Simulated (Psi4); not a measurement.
# CH3Cl (chloromethane): wB97X/def2-TZVPP

What is the vertical ionisation energy of CH3Cl (chloromethane) at wB97X/def2-TZVPP? 

Program for the calculation: Psi4 1.11.

**Experimental background.**

NIST CCCBDB quotes, for the gas: vertical ionisation energy 11.29 eV; dipole moment 1.87 D.

The results are compared with them further down.

## 1. The structure to begin with

CH3Cl has 5 atoms, charge 0, and is taken as a singlet. As SMILES, `CCl`. The shape is that of a PBE0-D4/def2-TZVP optimisation.

Bond lengths: C1–Cl2 1.773 Å, C1–H3 1.087 Å, C1–H4 1.088 Å, C1–H5 1.088 Å. Angles: Cl2–C1–H3 108.7°, Cl2–C1–H4 108.7°, Cl2–C1–H5 108.6°, H3–C1–H4 110.3°, H3–C1–H5 110.3°, H4–C1–H5 110.3°.

## 2. The energy at wB97X/def2-TZVPP

ch3cl.xyz reads:

```xyz
5
CH3Cl
C     -0.120900     0.010000     0.051300
Cl     1.469400    -0.290800    -0.672500
H     -0.284800    -0.715400     0.844700
H     -0.880000    -0.097100    -0.720100
H     -0.133800     1.019700     0.455100
```

ch3cl.py reads:

```python
import psi4

psi4.set_memory(1600000000)
psi4.set_num_threads(1)
psi4.set_output_file('ch3cl.out', False)

with open('ch3cl.xyz') as f:
    atoms = ''.join(f.readlines()[2:])
m = psi4.geometry('0 1\n' + atoms + 'symmetry c1\nno_reorient\nno_com')

psi4.set_options({
    'reference': 'rks',
    'puream': True,
    'e_convergence': 1e-09,
    'd_convergence': 1e-08,
    'scf_type': 'pk',
    'dft_radial_points': 99,
    'dft_spherical_points': 590,
})

e_tot, wfn = psi4.energy('wb97x/def2-TZVPP', molecule=m, return_wfn=True)
psi4.oeprop(wfn, 'LOWDIN_CHARGES', 'QUADRUPOLE', 'MULLIKEN_CHARGES')
print(f'total energy {e_tot:.8f} hartree = {e_tot * 27.211386:.5f} eV')
```

Launch:

```
$ python ch3cl.py
```

ch3cl.out:

```text
[...]
  Running in c1 symmetry.
[...]
  Nuclear repulsion =   51.538287153676670
[...]
  Multiplicity = 1
[...]
  Nalpha       = 13
  Nbeta        = 13
[...]
    Number of basis functions: 115
[...]
   @RKS iter   1:  -500.06798158068369   -3.28360e-01   3.27443e-03 ADIIS/DIIS
[...]
   @RKS iter  10:  -500.12576209651581   -9.20863e-12   4.94323e-09 DIIS
[...]
    Orbital Energies [Eh]
    ---------------------
    Doubly Occupied:
       1A   -101.483276     2A    -10.312555     3A     -9.533172
       4A     -7.294366     5A     -7.284656     6A     -7.284656
       7A     -0.983240     8A     -0.801261     9A     -0.562392
      10A     -0.562367    11A     -0.517353    12A     -0.400967
      13A     -0.400961
[...]
  @RKS Final Energy:  -500.12576209651581
   => Energetics <=
    Nuclear Repulsion Energy =             51.5382871536766700
    One-Electron Energy =                -790.8986885209858428
    Two-Electron Energy =                 265.2161211889684296
    DFT Exchange-Correlation Energy =     -25.9814819181751382
    Empirical Dispersion Energy =           0.0000000000000000
    VV10 Nonlocal Energy =                  0.0000000000000000
    Total Energy =                       -500.1257620965158139
[...]
 Multipole Moments:
 ------------------------------------------------------------------------------------
     Multipole            Electronic (a.u.)      Nuclear  (a.u.)        Total (a.u.)
 ------------------------------------------------------------------------------------
 L = 1.  Multiply by 2.5417464519 to convert [e a0] to [Debye]
 Dipole X            :        -44.0642791           43.3801750           -0.6841041
 Dipole Y            :          8.9665252           -8.8371153            0.1294100
 Dipole Z            :         20.2385133          -19.9271620            0.3113513
 Magnitude           :                                                    0.7626827
 L = 2.  Multiply by 1.3450342976 to convert [e a0^2] to [Debye ang]
 Quadrupole XX       :       -150.4867705          134.5092722          -15.9774983
 Quadrupole XY       :         25.6768755          -25.4210599            0.2558156
[...]
  Mulliken Charges: (a.u.)
   Center  Symbol    Alpha    Beta     Spin     Total
       1     C     3.11490  3.11490  0.00000 -0.22979
       2    CL     8.57213  8.57213  0.00000 -0.14425
       3     H     0.43765  0.43765  0.00000  0.12469
       4     H     0.43766  0.43766  0.00000  0.12467
       5     H     0.43766  0.43766  0.00000  0.12468
   Total alpha = 13.00000, Total beta = 13.00000, Total charge =  0.00000
  Lowdin Charges: (a.u.)
   Center  Symbol    Alpha    Beta     Spin     Total
       1     C     3.12379  3.12379  0.00000 -0.24758
[...]
```

On the terminal:

```text
total energy -500.12576210 hartree = -13609.11516 eV
```

Wall time 14 s (1 thread of Intel Xeon 6975P-C (Granite Rapids), shared host); peak memory 0.84 GiB.

## 3. The doublet cation: energy and forces at U-wB97X/def2-TZVPP

job.dat reads:

```
memory 1600 MB

molecule {
  1 2
  C     -0.120900     0.010000     0.051300
  Cl     1.469400    -0.290800    -0.672500
  H     -0.284800    -0.715400     0.844700
  H     -0.880000    -0.097100    -0.720100
  H     -0.133800     1.019700     0.455100
  units angstrom
  symmetry c1
  no_reorient
  no_com
}

set globals {
  reference uks
  puream true
  e_convergence 1e-09
  d_convergence 1e-08
  scf_type pk
  dft_radial_points 99
  dft_spherical_points 590
  maxiter 200
}

E, wfn = gradient("wb97x/def2-TZVPP", return_wfn=True)
oeprop(wfn, "DIPOLE", "WIBERG_LOWDIN_INDICES", "MAYER_INDICES")
```

Launch:

```
$ psi4 -n 1 job.dat job.out
```

job.out:

```text
[...]
  Running in c1 symmetry.
[...]
  Nuclear repulsion =   51.538287153676670
[...]
  Multiplicity = 2
[...]
  Nalpha       = 13
  Nbeta        = 12
[...]
    Number of basis functions: 115
[...]
   @UKS iter   1:  -499.64105024699842    9.85714e-02   3.16422e-03 ADIIS/DIIS
[...]
   @UKS iter  12:  -499.71020640466304   -1.53477e-11   7.80614e-09 DIIS
[...]
   @S^2 Observed:                7.543035746E-01
[...]
    Orbital Energies [Eh]
    ---------------------
    Alpha Occupied:
       1A   -101.884498     2A    -10.583592     3A     -9.926605
       4A     -7.694920     5A     -7.682864     6A     -7.673522
       7A     -1.335805     8A     -1.093007     9A     -0.864285
      10A     -0.838041    11A     -0.832481    12A     -0.759693
      13A     -0.723957
    Alpha Virtual:
      14A     -0.164597    15A     -0.063470    16A     -0.022383
      17A     -0.016302    18A      0.035538    19A      0.072971
      20A      0.079293    21A      0.139730    22A      0.141331
      23A      0.156946    24A      0.193446    25A      0.202547
[...]
  @UKS Final Energy:  -499.71020640466304
   => Energetics <=
    Nuclear Repulsion Energy =             51.5382871536766700
    One-Electron Energy =                -782.1584722892644095
    Two-Electron Energy =                 256.7176972368928318
    DFT Exchange-Correlation Energy =     -25.8077185059681717
    Empirical Dispersion Energy =           0.0000000000000000
    VV10 Nonlocal Energy =                  0.0000000000000000
    Total Energy =                       -499.7102064046630403
[...]
  -Total Gradient:
     Atom            X                  Y                   Z
    ------   -----------------  -----------------  -----------------
       1       -0.007382472662     0.018765965355    -0.012975002171
       2        0.014303112418    -0.005321061459    -0.004044156585
       3       -0.003761862280     0.001185326024     0.001207754998
       4        0.000350440704    -0.004393351365     0.011000536551
       5       -0.003558123779    -0.010243323753     0.004839579621
[...]
 Multipole Moments:
 ------------------------------------------------------------------------------------
     Multipole            Electronic (a.u.)      Nuclear  (a.u.)        Total (a.u.)
 ------------------------------------------------------------------------------------
 L = 1.  Multiply by 2.5417464519 to convert [e a0] to [Debye]
 Dipole X            :        -42.2793115           43.3801750            1.1008635
 Dipole Y            :          8.6359890           -8.8371153           -0.2011262
 Dipole Z            :         19.3895006          -19.9271620           -0.5376613
 Magnitude           :                                                    1.2415441
[...]
```

Wall time 31 s (1 thread of Intel Xeon 6975P-C (Granite Rapids), shared host); peak memory 0.85 GiB.

## 4. Results

Level: wB97X/def2-TZVPP.

| quantity | value |
| --- | --- |
| singlet CH3Cl: total energy | -500.12576 Eh |
| singlet CH3Cl: dipole moment | 1.94 D |
| singlet CH3Cl: HOMO energy | -10.91 eV |
| singlet CH3Cl: LUMO energy | 3.10 eV |
| singlet CH3Cl: HOMO–LUMO gap | 14.02 eV |
| doublet cation: total energy | -499.71021 Eh |
| doublet cation: HOMO energy (highest over α and β) | -19.35 eV |
| doublet cation: LUMO energy (lowest over α and β) | -11.68 eV |
| doublet cation: ⟨S²⟩ | 0.754 |
| doublet cation: largest force on an atom | 1.233 eV/Å |
| vertical ionisation energy (to the doublet cation) | 11.308 eV |

**Reading.** Removing an electron at fixed nuclei costs 11.31 eV (261 kcal/mol). The negative HOMO energy of the first species, 10.91 eV, lies 0.40 eV below that difference. The measured vertical value is 11.29 eV (NIST CCCBDB): this level is 0.02 eV (0.2 %) too high. Mulliken charges (singlet CH3Cl) run from -0.23 on C1 to +0.12 on H3. At wB97X/def2-TZVPP: The measured dipole moment is 1.87 D (NIST CCCBDB); the computed value is 0.07 D (4 %) too high.
